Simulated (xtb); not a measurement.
xtb input (GFN2-xTB):

```bash
xtb mol.xyz --gfn 2 --ohess tight --chrg 0 --uhf 2
```
mol.xyz:
```
6

C     -0.36773712     0.00620528     0.03177549
O      0.91771414    -0.44082516    -0.41176213
H     -0.50790734    -0.06341101     1.07471196
H     -1.07126878    -0.64418174    -0.48750787
H     -0.51315755     1.05047352    -0.30329447
H      1.55968982     0.06870401     0.05230826
```

Output (the start is methanol, run as a triplet rather than in its singlet ground state; during the optimisation the C–O bond breaks and one H moves between C and O, so the frequencies and thermochemistry belong to an H2C···H···OH structure, not to methanol):

```
-----------------------------------------------------------
     |                   =====================                   |
     |                           x T B                           |
     |                   =====================                   |
     |                         S. Grimme                         |
     |          Mulliken Center for Theoretical Chemistry        |
     |                    University of Bonn                     |
      -----------------------------------------------------------

   xtb is free software: you can redistribute it and/or modify it under
   the terms of the GNU Lesser General Public License as published by
   the Free Software Foundation, either version 3 of the License, or
   (at your option) any later version.

   xtb is distributed in the hope that it will be useful,
   but WITHOUT ANY WARRANTY; without even the implied warranty of
   MERCHANTABILITY or FITNESS FOR A PARTICULAR PURPOSE.  See the
   GNU Lesser General Public License for more details.

   Cite this work as:
   * C. Bannwarth, E. Caldeweyher, S. Ehlert, A. Hansen, P. Pracht,
     J. Seibert, S. Spicher, S. Grimme, WIREs Comput. Mol. Sci., 2020, 11,
     e01493. DOI: 10.1002/wcms.1493

   for GFN2-xTB:
   * C. Bannwarth, S. Ehlert and S. Grimme., J. Chem. Theory Comput., 2019,
     15, 1652-1671. DOI: 10.1021/acs.jctc.8b01176
   for GFN1-xTB:
   * S. Grimme, C. Bannwarth, P. Shushkov, J. Chem. Theory Comput., 2017,
     13, 1989-2009. DOI: 10.1021/acs.jctc.7b00118
   for GFN0-xTB:
   * P. Pracht, E. Caldeweyher, S. Ehlert, S. Grimme, ChemRxiv, 2019, preprint.
     DOI: 10.26434/chemrxiv.8326202.v1
   for GFN-FF:
   * S. Spicher and S. Grimme, Angew. Chem. Int. Ed., 2020, 59, 15665-15673.
     DOI: 10.1002/anie.202004239

   for ALPB and GBSA implicit solvation:
   * S. Ehlert, M. Stahn, S. Spicher, S. Grimme, J. Chem. Theory Comput.,
     2021, 17, 4250-4261. DOI: 10.1021/acs.jctc.1c00471

   for ddCOSMO and CPCM-X implicit solvation:
   * M. Stahn, S. Ehlert, S. Grimme, J. Phys. Chem. A,
     2023, XX, XXXX-XXXX. DOI: 10.1021/acs.jpca.3c04382

   for DFT-D4:
   * E. Caldeweyher, C. Bannwarth and S. Grimme, J. Chem. Phys., 2017,
     147, 034112. DOI: 10.1063/1.4993215
   * E. Caldeweyher, S. Ehlert, A. Hansen, H. Neugebauer, S. Spicher,
     C. Bannwarth and S. Grimme, J. Chem. Phys., 2019, 150, 154122.
     DOI: 10.1063/1.5090222
   * E. Caldeweyher, J.-M. Mewes, S. Ehlert and S. Grimme, Phys. Chem. Chem. Phys.
     2020, 22, 8499-8512. DOI: 10.1039/D0CP00502A

   for sTDA-xTB:
   * S. Grimme and C. Bannwarth, J. Chem. Phys., 2016, 145, 054103.
     DOI: 10.1063/1.4959605

   in the mass-spec context:
   * V. Asgeirsson, C. Bauer and S. Grimme, Chem. Sci., 2017, 8, 4879.
[...]
   full:        1.989       0.813      -0.700       3.681       0.706      -1.289

           -------------------------------------------------
          |                Geometry Summary                 |
           -------------------------------------------------

      molecular mass/u    :       32.0419038
   center of mass at/Å    :        0.3385192       0.0179926      -0.2789656
  moments of inertia/u·Å² :        0.2643754E+01   0.4915584E+02   0.5176451E+02
rotational constants/cm⁻¹ :        0.6376400E+01   0.3429426E+00   0.3256600E+00

 * 3 selected distances

     #   Z          #   Z                                           value/Å
     1   6 C        3   1 H                                       1.0677234 (max)
     1   6 C        4   1 H                                       1.0670246
     2   8 O        6   1 H                                       0.9591445 (min)

 * 2 distinct bonds (by element types)

   Z      Z             #   av. dist./Å        max./Å        min./Å
   1 H    6 C           2     1.0673740     1.0677234     1.0670246
   1 H    8 O           1     0.9591445     0.9591445     0.9591445

           -------------------------------------------------
          |               Frequency Printout                |
           -------------------------------------------------
 projected vibrational frequencies (cm⁻¹)
eigval :       -0.00    -0.00    -0.00     0.00     0.00     0.00
eigval :       78.63   388.47   393.09   449.48   730.44   807.95
eigval :      897.72  1177.99  1340.88  3139.53  3247.71  3645.56
 reduced masses (amu)
   1: 12.84   2:  4.86   3: 11.18   4: 11.94   5: 12.89   6:  8.50   7:  1.69   8:  1.74
   9:  2.91  10:  9.78  11:  2.09  12:  2.16  13:  4.66  14:  1.80  15:  1.62  16:  1.33
  17:  2.26  18:  1.88
 IR intensities (km·mol⁻¹)
   1:  4.79   2: 16.26   3:  0.35   4: 16.94   5:  6.00   6: 13.06   7: 90.44   8: 17.16
   9: 34.63  10:  8.46  11:132.28  12:111.06  13: 13.66  14: 13.70  15:100.65  16:  2.76
  17:  5.84  18: 12.03
 Raman intensities (Ä⁴*amu⁻¹)
   1:  0.00   2:  0.00   3:  0.00   4:  0.00   5:  0.00   6:  0.00   7:  0.00   8:  0.00
   9:  0.00  10:  0.00  11:  0.00  12:  0.00  13:  0.00  14:  0.00  15:  0.00  16:  0.00
  17:  0.00  18:  0.00
 output can be read by thermo (or use thermo option).
 writing <g98.out> molden fake output.
 recommended (thermochemical) frequency scaling factor: 1.0
           -------------------------------------------------
          |             Thermodynamic Functions             |
           -------------------------------------------------

c1  symmetry found (for desy threshold:  0.10E+00) used in thermo

          ...................................................
          :                      SETUP                      :
          :.................................................:
Note: The following floating-point exceptions are signalling: IEEE_UNDERFLOW_FLAG IEEE_DENORMAL
normal termination of xtb
          :  # frequencies                          12      :
          :  # imaginary freq.                       0      :
          :  linear?                             false      :
          :  only rotor calc.                    false      :
          :  symmetry                               c1      :
          :  rotational number                       1      :
          :  scaling factor                  1.0000000      :
          :  rotor cutoff                   50.0000000 cm⁻¹ :
          :  imag. cutoff                  -20.0000000 cm⁻¹ :
          :.................................................:

    mode    ω/cm⁻¹     T·S(HO)/kcal·mol⁻¹    T·S(FR)/kcal·mol⁻¹   T·S(vib)
   ------------------------------------------------------------------------
       1     78.63    -1.17018 ( 85.95%)    -0.92060 ( 14.05%)    -1.13511
   ------------------------------------------------------------------------

   temp. (K)  partition function   enthalpy   heat capacity  entropy
                                   cal/mol     cal/K/mol   cal/K/mol   J/K/mol
 298.15  VIB   5.32                 1215.442      8.431      7.282
         ROT  0.627E+04              888.752      2.981     20.355
         INT  0.333E+05             2104.194     11.412     27.637
         TR   0.175E+27             1481.254      4.968     36.309
         TOT                        3585.4479    16.3801    63.9458   267.5492

       T/K    H(0)-H(T)+PV         H(T)/Eh          T*S/Eh         G(T)/Eh
   ------------------------------------------------------------------------
    298.15    0.571377E-02    0.428421E-01    0.303827E-01    0.124594E-01
   ------------------------------------------------------------------------

         :::::::::::::::::::::::::::::::::::::::::::::::::::::
         ::                  THERMODYNAMIC                  ::
         :::::::::::::::::::::::::::::::::::::::::::::::::::::
         :: total free energy          -8.009180185582 Eh   ::
         ::.................................................::
         :: total energy               -8.021639594880 Eh   ::
         :: zero point energy           0.037128338941 Eh   ::
         :: G(RRHO) w/o ZPVE           -0.024668929643 Eh   ::
         :: G(RRHO) contrib.            0.012459409297 Eh   ::
         :::::::::::::::::::::::::::::::::::::::::::::::::::::

optimized geometry written to: xtbopt.xyz

           -------------------------------------------------
          | TOTAL ENERGY               -8.021639594880 Eh   |
          | TOTAL ENTHALPY             -7.978797480947 Eh   |
          | TOTAL FREE ENERGY          -8.009180185582 Eh   |
          | GRADIENT NORM               0.000384121401 Eh/α |
          | HOMO-LUMO GAP              12.602439574682 eV   |
           -------------------------------------------------

------------------------------------------------------------------------
------------------------------------------------------------------------
 total:
 SCF:
 ANC optimizer:
 analytical hessian:
```
